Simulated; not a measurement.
# BeN (doublet): PBE, BLYP, r2SCAN, B97M-V, PBE0, B3LYP, wB97M-V over vertical spin and charge gaps, def2-QZVPP

How well do these functionals follow the top wave-function level for BeN (doublet) over vertical spin and charge gaps?

Method: def2-QZVPP, all electrons in the functionals; program: unnamed code, Gaussian basis.

To be run: PBE, BLYP, r2SCAN, B97M-V, PBE0, B3LYP, wB97M-V, at charge 0, doublet; charge 0, quartet; charge 1, singlet; charge 1, triplet.

2 further runs of the same task are left out: 2 set aside as unsound or not needed.

### 1 What is computed

The geometry is a PBE0/def2-TZVP stationary point (not a proven minimum).

2 atoms, charge 0, spin multiplicity 2.

Atoms are counted from 1 here; the program's logs count them from 0.

Bond lengths: N1–Be2 1.605 Å.

No dispersion term is added; B97M-V, wB97M-V hold VV10 nonlocal correlation. B3LYP takes the VWN-RPA correlation.

The geometry shown and the zero of energy belong to the point charge 0, doublet. The yardstick, UCCSD(T), and other wave-function levels (R restricted, U unrestricted, valence and pair active spaces) come from earlier runs.

### 2 PBE, charge 0, doublet

in.yaml reads:

```yaml
crystal:
  periodic: [false, false, false]
  atoms:
    - {symbol: N, position_ang: [0.000000, 0.000000, 0.000000]}
    - {symbol: Be, position_ang: [0.000000, 0.000000, 1.605500]}
basis:
  gaussian: {orbitals: "def2-QZVPP.json"}
magnetization: {spin_polarized: true, initial_magnetization: 1}
hamiltonian: {xc: {name: PBE}}
output: {orbitals: {seedname: orbitals}}
```

On the command line:

```
dft run in.yaml --threads 1 --pin off --events-out ev --progress --plain --max-ram 2393MiB
```

The program printed, cut to the lines that bear on the results:

```text
Functional definition: PBE
  name "PBE"
  cite "Perdew, Burke & Ernzerhof, Phys. Rev. Lett. 77, 3865 (1996) doi:10.1103/PhysRevLett.77.3865"
  parent pbe
[...]
335 factors; their error is unknown
[...]
mean field -1884.28320915 eV, -69.2461307232 hartree, gradient 6.6e-6 eV, S^2 1.491403; 18 other end points of the search recorded, 0 dependent functions left out
reference -1884.28324623 eV, -69.2461320858 hartree; 6, 5 occupied and 87, 88 virtual orbitals, 335 factors
Total energy: -1884.28324623 eV, -69.2461320858 hartree
```

Run time: 6.5 s. Hardware: 1 thread of Arm Neoverse V2, shared host.

From the report: ⟨S²⟩ of the determinant 1.491 (pure doublet: 0.75). The determinant is far from a pure spin state, so its energy mixes those of several spin states (harmless only where they are near-degenerate, as at dissociation).

### 3 PBE, charge 0, quartet

Edit in.yaml of step 2 so:

```diff
@@ -7,3 +7,3 @@
   gaussian: {orbitals: "def2-QZVPP.json"}
-magnetization: {spin_polarized: true, initial_magnetization: 1}
+magnetization: {spin_polarized: true, initial_magnetization: 3}
 hamiltonian: {xc: {name: PBE}}
```

The command is unchanged.

The program printed, cut to the lines that bear on the results:

```text
Functional definition: PBE
  name "PBE"
  cite "Perdew, Burke & Ernzerhof, Phys. Rev. Lett. 77, 3865 (1996) doi:10.1103/PhysRevLett.77.3865"
  parent pbe
[...]
335 factors; their error is unknown
[...]
mean field -1884.35906432 eV, -69.2489183493 hartree, gradient 1.3e-5 eV, S^2 3.753413; 4 other end points of the search recorded, 0 dependent functions left out
reference -1884.35910295 eV, -69.2489197689 hartree; 7, 4 occupied and 86, 89 virtual orbitals, 335 factors
Total energy: -1884.35910295 eV, -69.2489197689 hartree
```

Wall time 1.8 s (1 thread of Arm Neoverse V2, shared host).

From the report: ⟨S²⟩ of the determinant 3.753 (pure quartet: 3.75).

From charge 0, doublet: -0.076 eV.

### 4 PBE, charge 1, singlet

Edit in.yaml of step 3 so:

```diff
@@ -7,3 +7,4 @@
   gaussian: {orbitals: "def2-QZVPP.json"}
-magnetization: {spin_polarized: true, initial_magnetization: 3}
+total_charge: 1
+magnetization: {spin_polarized: true, initial_magnetization: 0}
 hamiltonian: {xc: {name: PBE}}
```

Same command.

The program printed, cut to the lines that bear on the results:

```text
Functional definition: PBE
  name "PBE"
  cite "Perdew, Burke & Ernzerhof, Phys. Rev. Lett. 77, 3865 (1996) doi:10.1103/PhysRevLett.77.3865"
  parent pbe
[...]
335 factors; their error is unknown
[...]
mean field -1875.10669777 eV, -68.9089001502 hartree, gradient 5.1e-6 eV, S^2 1.003704; 6 other end points of the search recorded, 0 dependent functions left out
reference -1875.10673430 eV, -68.9089014925 hartree; 5, 5 occupied and 88, 88 virtual orbitals, 335 factors
Total energy: -1875.10673430 eV, -68.9089014925 hartree
```

Run time: 4.9 s. Hardware: 1 thread of Arm Neoverse V2, shared host.

From the report: ⟨S²⟩ of the determinant 1.004 (pure singlet: 0.00). The determinant is far from a pure spin state, so its energy mixes those of several spin states (harmless only where they are near-degenerate, as at dissociation).

From charge 0, doublet: +9.177 eV.

### 5 PBE, charge 1, triplet

Edit in.yaml of step 4 so:

```diff
@@ -8,3 +8,3 @@
 total_charge: 1
-magnetization: {spin_polarized: true, initial_magnetization: 0}
+magnetization: {spin_polarized: true, initial_magnetization: 2}
 hamiltonian: {xc: {name: PBE}}
```

Same command.

The program printed, cut to the lines that bear on the results:

```text
Functional definition: PBE
  name "PBE"
  cite "Perdew, Burke & Ernzerhof, Phys. Rev. Lett. 77, 3865 (1996) doi:10.1103/PhysRevLett.77.3865"
  parent pbe
[...]
335 factors; their error is unknown
[...]
mean field -1875.57414699 eV, -68.9260785921 hartree, gradient 3.0e-5 eV, S^2 2.010841; 3 other end points of the search recorded, 0 dependent functions left out
reference -1875.57418431 eV, -68.9260799635 hartree; 6, 4 occupied and 87, 89 virtual orbitals, 335 factors
Total energy: -1875.57418431 eV, -68.9260799635 hartree
```

Run time: 1.1 s. Hardware: 1 thread of Arm Neoverse V2, shared host.

From the report: ⟨S²⟩ of the determinant 2.011 (pure triplet: 2.00).

From charge 0, doublet: +8.709 eV.

### 6 BLYP, charge 0, doublet

in.yaml reads:

```yaml
crystal:
  periodic: [false, false, false]
  atoms:
    - {symbol: N, position_ang: [0.000000, 0.000000, 0.000000]}
    - {symbol: Be, position_ang: [0.000000, 0.000000, 1.605500]}
basis:
  gaussian: {orbitals: "def2-QZVPP.json"}
magnetization: {spin_polarized: true, initial_magnetization: 1}
hamiltonian: {xc: {name: BLYP}}
```

Launched as before.

The program printed, cut to the lines that bear on the results:

```text
Functional definition: BLYP
  name "BLYP"
  cite "Becke, Phys. Rev. A 38, 3098 (1988) doi:10.1103/PhysRevA.38.3098"
  cite "Lee, Yang & Parr, Phys. Rev. B 37, 785 (1988) doi:10.1103/PhysRevB.37.785"
[...]
335 factors; their error is unknown
[...]
mean field -1886.69823270 eV, -69.3348812019 hartree, gradient 9.3e-6 eV, S^2 1.442356; 16 other end points of the search recorded, 0 dependent functions left out
reference -1886.69847798 eV, -69.3348902154 hartree; 6, 5 occupied and 87, 88 virtual orbitals, 335 factors
Total energy: -1886.69847798 eV, -69.3348902154 hartree
```

It took 9 s on 1 thread of Arm Neoverse V2, shared host.

From the report: ⟨S²⟩ of the determinant 1.442 (pure doublet: 0.75). The determinant is far from a pure spin state, so its energy mixes those of several spin states (harmless only where they are near-degenerate, as at dissociation).

### 7 BLYP, charge 0, quartet

Edit in.yaml of step 6 so:

```diff
@@ -7,3 +7,3 @@
   gaussian: {orbitals: "def2-QZVPP.json"}
-magnetization: {spin_polarized: true, initial_magnetization: 1}
+magnetization: {spin_polarized: true, initial_magnetization: 3}
 hamiltonian: {xc: {name: BLYP}}
```

The command is unchanged.

The program printed, cut to the lines that bear on the results:

```text
Functional definition: BLYP
  name "BLYP"
  cite "Becke, Phys. Rev. A 38, 3098 (1988) doi:10.1103/PhysRevA.38.3098"
  cite "Lee, Yang & Parr, Phys. Rev. B 37, 785 (1988) doi:10.1103/PhysRevB.37.785"
[...]
335 factors; their error is unknown
[...]
mean field -1886.70130870 eV, -69.3349942427 hartree, gradient 9.0e-6 eV, S^2 3.753783; 4 other end points of the search recorded, 0 dependent functions left out
reference -1886.70155040 eV, -69.3350031251 hartree; 7, 4 occupied and 86, 89 virtual orbitals, 335 factors
Total energy: -1886.70155040 eV, -69.3350031251 hartree
```

Wall time 2 s (1 thread of Arm Neoverse V2, shared host).

From the report: ⟨S²⟩ of the determinant 3.754 (pure quartet: 3.75).

From charge 0, doublet: -0.003 eV.

### 8 BLYP, charge 1, singlet

Edit in.yaml of step 7 so:

```diff
@@ -7,3 +7,4 @@
   gaussian: {orbitals: "def2-QZVPP.json"}
-magnetization: {spin_polarized: true, initial_magnetization: 3}
+total_charge: 1
+magnetization: {spin_polarized: true, initial_magnetization: 0}
 hamiltonian: {xc: {name: BLYP}}
```

Launched as before.

The program printed, cut to the lines that bear on the results:

```text
Functional definition: BLYP
  name "BLYP"
  cite "Becke, Phys. Rev. A 38, 3098 (1988) doi:10.1103/PhysRevA.38.3098"
  cite "Lee, Yang & Parr, Phys. Rev. B 37, 785 (1988) doi:10.1103/PhysRevB.37.785"
[...]
335 factors; their error is unknown
[...]
mean field -1877.61922924 eV, -69.0012339787 hartree, gradient 5.5e-6 eV, S^2 1.003062; 6 other end points of the search recorded, 0 dependent functions left out
reference -1877.61948536 eV, -69.0012433907 hartree; 5, 5 occupied and 88, 88 virtual orbitals, 335 factors
Total energy: -1877.61948536 eV, -69.0012433907 hartree
```

Run time: 5.5 s. Hardware: 1 thread of Arm Neoverse V2, shared host.

From the report: ⟨S²⟩ of the determinant 1.003 (pure singlet: 0.00). The determinant is far from a pure spin state, so its energy mixes those of several spin states (harmless only where they are near-degenerate, as at dissociation).

From charge 0, doublet: +9.079 eV.

### 9 BLYP, charge 1, triplet

Edit in.yaml of step 8 so:

```diff
@@ -8,3 +8,3 @@
 total_charge: 1
-magnetization: {spin_polarized: true, initial_magnetization: 0}
+magnetization: {spin_polarized: true, initial_magnetization: 2}
 hamiltonian: {xc: {name: BLYP}}
```

The command is unchanged.

The program printed, cut to the lines that bear on the results:

```text
Functional definition: BLYP
  name "BLYP"
  cite "Becke, Phys. Rev. A 38, 3098 (1988) doi:10.1103/PhysRevA.38.3098"
  cite "Lee, Yang & Parr, Phys. Rev. B 37, 785 (1988) doi:10.1103/PhysRevB.37.785"
[...]
335 factors; their error is unknown
[...]
mean field -1878.03698901 eV, -69.0165863671 hartree, gradient 3.3e-5 eV, S^2 2.016681; 5 other end points of the search recorded, 0 dependent functions left out
reference -1878.03724498 eV, -69.0165957736 hartree; 6, 4 occupied and 87, 89 virtual orbitals, 335 factors
Total energy: -1878.03724498 eV, -69.0165957736 hartree
```

Wall time 3.5 s (1 thread of Arm Neoverse V2, shared host).

From the report: ⟨S²⟩ of the determinant 2.017 (pure triplet: 2.00).

From charge 0, doublet: +8.661 eV.

### 10 r2SCAN, charge 0, doublet

in.yaml reads:

```yaml
crystal:
  periodic: [false, false, false]
  atoms:
    - {symbol: N, position_ang: [0.000000, 0.000000, 0.000000]}
    - {symbol: Be, position_ang: [0.000000, 0.000000, 1.605500]}
basis:
  gaussian: {orbitals: "def2-QZVPP.json"}
magnetization: {spin_polarized: true, initial_magnetization: 1}
hamiltonian: {xc: {name: r2SCAN}}
```

Launched as before.

The program printed, cut to the lines that bear on the results:

```text
Functional definition: r2SCAN
  name "r2SCAN"
  cite "Furness, Kaplan, Ning, Perdew & Sun, J. Phys. Chem. Lett. 11, 8208 (2020) doi:10.1021/acs.jpclett.0c02405"
  cite "Furness, Kaplan, Ning, Perdew & Sun, J. Phys. Chem. Lett. 11, 9248 (2020) doi:10.1021/acs.jpclett.0c03077"
  parent r2scan
[...]
335 factors; their error is unknown
[...]
mean field -1885.90314225 eV, -69.3056621667 hartree, gradient 5.5e-6 eV, S^2 1.757165; 8 other end points of the search recorded, 0 dependent functions left out
reference -1885.90316003 eV, -69.3056628200 hartree; 6, 5 occupied and 87, 88 virtual orbitals, 335 factors
Total energy: -1885.90316003 eV, -69.3056628200 hartree
```

Wall time 16 s (1 thread of Arm Neoverse V2, shared host).

From the report: ⟨S²⟩ of the determinant 1.757 (pure doublet: 0.75). The determinant is far from a pure spin state, so its energy mixes those of several spin states (harmless only where they are near-degenerate, as at dissociation).

### 11 r2SCAN, charge 0, quartet

Edit in.yaml of step 10 so:

```diff
@@ -7,3 +7,3 @@
   gaussian: {orbitals: "def2-QZVPP.json"}
-magnetization: {spin_polarized: true, initial_magnetization: 1}
+magnetization: {spin_polarized: true, initial_magnetization: 3}
 hamiltonian: {xc: {name: r2SCAN}}
```

The command is unchanged.

The program printed, cut to the lines that bear on the results:

```text
Functional definition: r2SCAN
  name "r2SCAN"
  cite "Furness, Kaplan, Ning, Perdew & Sun, J. Phys. Chem. Lett. 11, 8208 (2020) doi:10.1021/acs.jpclett.0c02405"
  cite "Furness, Kaplan, Ning, Perdew & Sun, J. Phys. Chem. Lett. 11, 9248 (2020) doi:10.1021/acs.jpclett.0c03077"
  parent r2scan
[...]
335 factors; their error is unknown
[...]
mean field -1886.03001231 eV, -69.3103245554 hartree, gradient 4.1e-5 eV, S^2 3.756807; 1 other end points of the search recorded, 0 dependent functions left out
reference -1886.03002948 eV, -69.3103251864 hartree; 7, 4 occupied and 86, 89 virtual orbitals, 335 factors
Total energy: -1886.03002948 eV, -69.3103251864 hartree
```

Run time: 1.9 s. Hardware: 1 thread of Arm Neoverse V2, shared host.

From the report: ⟨S²⟩ of the determinant 3.757 (pure quartet: 3.75).

From charge 0, doublet: -0.127 eV.

### 12 r2SCAN, charge 1, singlet

Edit in.yaml of step 11 so:

```diff
@@ -7,3 +7,4 @@
   gaussian: {orbitals: "def2-QZVPP.json"}
-magnetization: {spin_polarized: true, initial_magnetization: 3}
+total_charge: 1
+magnetization: {spin_polarized: true, initial_magnetization: 0}
 hamiltonian: {xc: {name: r2SCAN}}
```

The command is unchanged.

The program printed, cut to the lines that bear on the results:

```text
Functional definition: r2SCAN
  name "r2SCAN"
  cite "Furness, Kaplan, Ning, Perdew & Sun, J. Phys. Chem. Lett. 11, 8208 (2020) doi:10.1021/acs.jpclett.0c02405"
  cite "Furness, Kaplan, Ning, Perdew & Sun, J. Phys. Chem. Lett. 11, 9248 (2020) doi:10.1021/acs.jpclett.0c03077"
  parent r2scan
[...]
335 factors; their error is unknown
[...]
mean field -1876.80295454 eV, -68.9712364365 hartree, gradient 2.3e-5 eV, S^2 1.007690; 8 other end points of the search recorded, 0 dependent functions left out
reference -1876.80296592 eV, -68.9712368548 hartree; 5, 5 occupied and 88, 88 virtual orbitals, 335 factors
Total energy: -1876.80296592 eV, -68.9712368548 hartree
```

Wall time 9 s (1 thread of Arm Neoverse V2, shared host).

From the report: ⟨S²⟩ of the determinant 1.008 (pure singlet: 0.00). The determinant is far from a pure spin state, so its energy mixes those of several spin states (harmless only where they are near-degenerate, as at dissociation).

From charge 0, doublet: +9.100 eV.

### 13 r2SCAN, charge 1, triplet

Edit in.yaml of step 12 so:

```diff
@@ -8,3 +8,3 @@
 total_charge: 1
-magnetization: {spin_polarized: true, initial_magnetization: 0}
+magnetization: {spin_polarized: true, initial_magnetization: 2}
 hamiltonian: {xc: {name: r2SCAN}}
```

Same command.

The program printed, cut to the lines that bear on the results:

```text
Functional definition: r2SCAN
  name "r2SCAN"
  cite "Furness, Kaplan, Ning, Perdew & Sun, J. Phys. Chem. Lett. 11, 8208 (2020) doi:10.1021/acs.jpclett.0c02405"
  cite "Furness, Kaplan, Ning, Perdew & Sun, J. Phys. Chem. Lett. 11, 9248 (2020) doi:10.1021/acs.jpclett.0c03077"
  parent r2scan
[...]
335 factors; their error is unknown
[...]
mean field -1877.19030885 eV, -68.9854714450 hartree, gradient 3.1e-6 eV, S^2 2.016666; 3 other end points of the search recorded, 0 dependent functions left out
reference -1877.19032108 eV, -68.9854718942 hartree; 6, 4 occupied and 87, 89 virtual orbitals, 335 factors
Total energy: -1877.19032108 eV, -68.9854718942 hartree
```

Run time: 2.6 s. Hardware: 1 thread of Arm Neoverse V2, shared host.

From the report: ⟨S²⟩ of the determinant 2.017 (pure triplet: 2.00).

From charge 0, doublet: +8.713 eV.

### 14 B97M-V, charge 0, doublet

in.yaml reads:

```yaml
crystal:
  periodic: [false, false, false]
  atoms:
    - {symbol: N, position_ang: [0.000000, 0.000000, 0.000000]}
    - {symbol: Be, position_ang: [0.000000, 0.000000, 1.605500]}
basis:
  gaussian: {orbitals: "def2-QZVPP.json"}
magnetization: {spin_polarized: true, initial_magnetization: 1}
hamiltonian: {xc: {name: B97M-V}}
```

The command is unchanged.

The program printed, cut to the lines that bear on the results:

```text
Functional definition: B97M-V
  name "B97M-V"
  cite "Mardirossian & Head-Gordon, J. Chem. Phys. 142, 074111 (2015) doi:10.1063/1.4907719"
  cite "Becke, J. Chem. Phys. 107, 8554 (1997) doi:10.1063/1.475007"
  cite "Vydrov & Van Voorhis, J. Chem. Phys. 133, 244103 (2010) doi:10.1063/1.3521275"
  # Of w^i u^j: cxij and so on, Table III.
[...]
  gx(w, u) = cx00 + cx01*u + cx02*u^2 + (cx10 + cx11*u)*w
[...]
  gos(w, u) = cos00 + cos01*u + cos03*u^3 + cos10*w + cos32*w^3*u^2
[...]
      + integral(e_c_pw_mod_opposite_spin*gos(b97_w_opposite, b97_u_opposite)) + vv10(b, c)
335 factors; their error is unknown
[...]
mean field -1887.05586686 eV, -69.3480240148 hartree, gradient 6.7e-6 eV, S^2 1.603579; 14 other end points of the search recorded, 0 dependent functions left out
reference -1887.05591936 eV, -69.3480259441 hartree; 6, 5 occupied and 87, 88 virtual orbitals, 335 factors
Total energy: -1887.05591936 eV, -69.3480259441 hartree
```

Run time: 22 s. Hardware: 1 thread of Arm Neoverse V2, shared host.

From the report: ⟨S²⟩ of the determinant 1.604 (pure doublet: 0.75). The determinant is far from a pure spin state, so its energy mixes those of several spin states (harmless only where they are near-degenerate, as at dissociation).

### 15 B97M-V, charge 0, quartet

Edit in.yaml of step 14 so:

```diff
@@ -7,3 +7,3 @@
   gaussian: {orbitals: "def2-QZVPP.json"}
-magnetization: {spin_polarized: true, initial_magnetization: 1}
+magnetization: {spin_polarized: true, initial_magnetization: 3}
 hamiltonian: {xc: {name: B97M-V}}
```

Same command.

The program printed, cut to the lines that bear on the results:

```text
Functional definition: B97M-V
  name "B97M-V"
  cite "Mardirossian & Head-Gordon, J. Chem. Phys. 142, 074111 (2015) doi:10.1063/1.4907719"
  cite "Becke, J. Chem. Phys. 107, 8554 (1997) doi:10.1063/1.475007"
  cite "Vydrov & Van Voorhis, J. Chem. Phys. 133, 244103 (2010) doi:10.1063/1.3521275"
  # Of w^i u^j: cxij and so on, Table III.
[...]
  gx(w, u) = cx00 + cx01*u + cx02*u^2 + (cx10 + cx11*u)*w
[...]
  gos(w, u) = cos00 + cos01*u + cos03*u^3 + cos10*w + cos32*w^3*u^2
[...]
      + integral(e_c_pw_mod_opposite_spin*gos(b97_w_opposite, b97_u_opposite)) + vv10(b, c)
335 factors; their error is unknown
[...]
mean field -1887.27033032 eV, -69.3559054015 hartree, gradient 2.7e-5 eV, S^2 3.756858; 1 other end points of the search recorded, 0 dependent functions left out
reference -1887.27038490 eV, -69.3559074073 hartree; 7, 4 occupied and 86, 89 virtual orbitals, 335 factors
Total energy: -1887.27038490 eV, -69.3559074073 hartree
```

Wall time 3 s (1 thread of Arm Neoverse V2, shared host).

From the report: ⟨S²⟩ of the determinant 3.757 (pure quartet: 3.75).

From charge 0, doublet: -0.214 eV.

### 16 B97M-V, charge 1, singlet

Edit in.yaml of step 15 so:

```diff
@@ -7,3 +7,4 @@
   gaussian: {orbitals: "def2-QZVPP.json"}
-magnetization: {spin_polarized: true, initial_magnetization: 3}
+total_charge: 1
+magnetization: {spin_polarized: true, initial_magnetization: 0}
 hamiltonian: {xc: {name: B97M-V}}
```

Same command.

The program printed, cut to the lines that bear on the results:

```text
Functional definition: B97M-V
  name "B97M-V"
  cite "Mardirossian & Head-Gordon, J. Chem. Phys. 142, 074111 (2015) doi:10.1063/1.4907719"
  cite "Becke, J. Chem. Phys. 107, 8554 (1997) doi:10.1063/1.475007"
  cite "Vydrov & Van Voorhis, J. Chem. Phys. 133, 244103 (2010) doi:10.1063/1.3521275"
  # Of w^i u^j: cxij and so on, Table III.
[...]
  gx(w, u) = cx00 + cx01*u + cx02*u^2 + (cx10 + cx11*u)*w
[...]
  gos(w, u) = cos00 + cos01*u + cos03*u^3 + cos10*w + cos32*w^3*u^2
[...]
      + integral(e_c_pw_mod_opposite_spin*gos(b97_w_opposite, b97_u_opposite)) + vv10(b, c)
335 factors; their error is unknown
[...]
mean field -1878.10865927 eV, -69.0192202003 hartree, gradient 1.3e-5 eV, S^2 1.004985; 6 other end points of the search recorded, 0 dependent functions left out
reference -1878.10870928 eV, -69.0192220382 hartree; 5, 5 occupied and 88, 88 virtual orbitals, 335 factors
Total energy: -1878.10870928 eV, -69.0192220382 hartree
```

Run time: 14 s. Hardware: 1 thread of Arm Neoverse V2, shared host.

From the report: ⟨S²⟩ of the determinant 1.005 (pure singlet: 0.00). The determinant is far from a pure spin state, so its energy mixes those of several spin states (harmless only where they are near-degenerate, as at dissociation).

From charge 0, doublet: +8.947 eV.

### 17 B97M-V, charge 1, triplet

Edit in.yaml of step 16 so:

```diff
@@ -8,3 +8,3 @@
 total_charge: 1
-magnetization: {spin_polarized: true, initial_magnetization: 0}
+magnetization: {spin_polarized: true, initial_magnetization: 2}
 hamiltonian: {xc: {name: B97M-V}}
```

Same command.

The program printed, cut to the lines that bear on the results:

```text
Functional definition: B97M-V
  name "B97M-V"
  cite "Mardirossian & Head-Gordon, J. Chem. Phys. 142, 074111 (2015) doi:10.1063/1.4907719"
  cite "Becke, J. Chem. Phys. 107, 8554 (1997) doi:10.1063/1.475007"
  cite "Vydrov & Van Voorhis, J. Chem. Phys. 133, 244103 (2010) doi:10.1063/1.3521275"
  # Of w^i u^j: cxij and so on, Table III.
[...]
  gx(w, u) = cx00 + cx01*u + cx02*u^2 + (cx10 + cx11*u)*w
[...]
  gos(w, u) = cos00 + cos01*u + cos03*u^3 + cos10*w + cos32*w^3*u^2
[...]
      + integral(e_c_pw_mod_opposite_spin*gos(b97_w_opposite, b97_u_opposite)) + vv10(b, c)
335 factors; their error is unknown
[...]
mean field -1878.62902314 eV, -69.0383432200 hartree, gradient 2.2e-5 eV, S^2 2.018534; 1 other end points of the search recorded, 0 dependent functions left out
reference -1878.62907533 eV, -69.0383451379 hartree; 6, 4 occupied and 87, 89 virtual orbitals, 335 factors
Total energy: -1878.62907533 eV, -69.0383451379 hartree
```

It took 2.9 s on 1 thread of Arm Neoverse V2, shared host.

From the report: ⟨S²⟩ of the determinant 2.019 (pure triplet: 2.00).

From charge 0, doublet: +8.427 eV.

[end of part 1 of 2]
